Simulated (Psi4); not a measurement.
**S2O (Disulfur monoxide) at HF/def2-TZVP**

What is the vertical ionisation energy of S2O (Disulfur monoxide) at HF/def2-TZVP? 

The results are computed with Psi4 1.11.

**Measured values to compare with.**

From NIST CCCBDB, for the gas: dipole moment 1.47 D.

How close the calculation comes is told below.

## Step 1: The system as given

S2O: 3 atoms, total charge 0, spin state singlet. SMILES: `O=S=S`. Geometry: relaxed at PBE0-D4/def2-TZVP.

Bond lengths: O1–S2 1.453 Å, S2–S3 1.880 Å. Angles: O1–S2–S3 117.8°.

## Step 2: The energy at HF/def2-TZVP

input.in

```
memory 2200 MB

molecule geom {
  0 1
  O
  S 1 1.453022
  S 2 1.87997 1 117.77776
  symmetry c1
  no_reorient
  no_com
}

set basis def2-TZVP
set reference rhf
set puream true
set e_convergence 1e-09
set d_convergence 1e-08
set scf_type pk

energy_value, wavefunction = energy("hf", return_wfn=True)
oeprop(wavefunction, "MAYER_INDICES", "LOWDIN_CHARGES", "WIBERG_LOWDIN_INDICES")
```

Launch:

```console
$ psi4 input.in input.out -n 1
```

input.out:

```text
[...]
  Running in c1 symmetry.
[...]
  Nuclear repulsion =  142.341725159711871
[...]
  Multiplicity = 1
[...]
  Nalpha       = 20
  Nbeta        = 20
[...]
    Number of basis functions: 105
[...]
   @RHF iter   1:  -869.82681731529703   -1.48760e-01   4.86941e-03 ADIIS/DIIS
[...]
   @RHF iter  15:  -869.93216336204557   -2.95586e-12   1.66178e-09 DIIS
[...]
    Orbital Energies [Eh]
    ---------------------
    Doubly Occupied:
       1A    -92.141269     2A    -91.992736     3A    -20.605771
       4A     -9.128114     5A     -8.997881     6A     -6.809102
       7A     -6.808914     8A     -6.807334     9A     -6.678397
      10A     -6.677322    11A     -6.676374    12A     -1.432604
      13A     -1.082646    14A     -0.813130    15A     -0.637912
      16A     -0.634286    17A     -0.609437    18A     -0.457643
      19A     -0.419236    20A     -0.405153
[...]
  @RHF Final Energy:  -869.93216336204557
   => Energetics <=
    Nuclear Repulsion Energy =            142.3417251597118707
    One-Electron Energy =               -1484.9172533996706989
    Two-Electron Energy =                 472.6433648779133136
    Total Energy =                       -869.9321633620455714
[...]
 Multipole Moments:
 ------------------------------------------------------------------------------------
     Multipole            Electronic (a.u.)      Nuclear  (a.u.)        Total (a.u.)
 ------------------------------------------------------------------------------------
 L = 1.  Multiply by 2.5417464519 to convert [e a0] to [Debye]
 Dipole X            :         -0.1988357            0.0055860           -0.1932497
 Dipole Y            :         -0.6997495           -0.0127019           -0.7124514
 Dipole Z            :          0.0000000            0.0000000            0.0000000
 Magnitude           :                                                    0.7381954
[...]
```

It took 5.1 s on 1 thread of Intel Xeon Platinum 8259CL at 2.50GHz (Skylake/Cascade Lake), shared host; peak memory 0.43 GiB.

## Step 3: The doublet cation at the same level

os2.dat

```
memory 2200 mb

molecule geom {
  1 2
  O
  S 1 r2
  S 2 r3 1 a3

  r2 = 1.453022
  r3 = 1.87997
  a3 = 117.77776
  symmetry c1
}

set globals {
  basis def2-TZVP
  reference uhf
  puream true
  e_convergence 1e-09
  d_convergence 1e-08
  scf_type pk
  maxiter 100
}

energy('hf')
```

Launch:

```console
$ psi4 os2.dat os2.out -n 1
```

os2.out:

```text
[...]
  Running in c1 symmetry.
[...]
  Nuclear repulsion =  142.341725159711871
[...]
  Multiplicity = 2
[...]
  Nalpha       = 20
  Nbeta        = 19
[...]
    Number of basis functions: 105
[...]
   @UHF iter   1:  -869.39769533627782    2.80362e-01   5.20630e-03 DIIS/ADIIS
[...]
   @UHF iter  27:  -869.58213647543062    2.18279e-11   8.83409e-09 DIIS
[...]
   @S^2 Observed:                7.818931423E-01
[...]
    Orbital Energies [Eh]
    ---------------------
    Alpha Occupied:
       1A    -92.414014     2A    -92.327454     3A    -20.893762
       4A     -9.402458     5A     -9.330040     6A     -7.083077
       7A     -7.080925     8A     -7.080770     9A     -7.025057
      10A     -7.006294    11A     -7.004452    12A     -1.707369
      13A     -1.401319    14A     -1.102018    15A     -0.918880
      16A     -0.910444    17A     -0.871557    18A     -0.769748
      19A     -0.724488    20A     -0.715405
    Alpha Virtual:
      21A     -0.276834    22A     -0.112611    23A     -0.087407
      24A      0.069835    25A      0.095171    26A      0.098045
[...]
  @UHF Final Energy:  -869.58213647543062
   => Energetics <=
    Nuclear Repulsion Energy =            142.3417251597118707
    One-Electron Energy =               -1473.3720464682960483
    Two-Electron Energy =                 461.4481848331536753
    Total Energy =                       -869.5821364754306160
  UHF NO Occupations:
  HONO-2 :   18  A 1.9936292
  HONO-1 :   19  A 1.9929527
[...]
 Multipole Moments:
 ------------------------------------------------------------------------------------
     Multipole            Electronic (a.u.)      Nuclear  (a.u.)        Total (a.u.)
 ------------------------------------------------------------------------------------
 L = 1.  Multiply by 2.5417464519 to convert [e a0] to [Debye]
 Dipole X            :          0.3424560            0.0055860            0.3480420
 Dipole Y            :         -1.1266507           -0.0127019           -1.1393526
 Dipole Z            :          0.0000000            0.0000000            0.0000000
 Magnitude           :                                                    1.1913259
[...]
```

Run time: 7.2 s. Hardware: 1 thread of Intel Xeon Platinum 8259CL at 2.50GHz (Skylake/Cascade Lake), shared host; peak memory 0.43 GiB.

## Step 4: Results

At HF/def2-TZVP:

```
                                          quantity          value
                         singlet S2O: total energy  -869.93216 Eh
                        singlet S2O: dipole moment         1.88 D
                          singlet S2O: HOMO energy      -11.02 eV
                          singlet S2O: LUMO energy       -0.61 eV
                        singlet S2O: HOMO–LUMO gap       10.42 eV
                      doublet cation: total energy  -869.58214 Eh
doublet cation: HOMO energy (highest over α and β)      -18.68 eV
 doublet cation: LUMO energy (lowest over α and β)       -8.17 eV
                              doublet cation: ⟨S²⟩          0.782
vertical ionisation energy (to the doublet cation)       9.525 eV
```

Removing an electron at fixed nuclei costs 9.52 eV (919 kJ/mol). −ε(HOMO) before ionisation, 11.02 eV, is 1.50 eV above this ionisation energy. At HF/def2-TZVP: Experiment gives 1.47 D for the dipole moment (NIST CCCBDB), so the computed value is 0.41 D (28 %) too high.
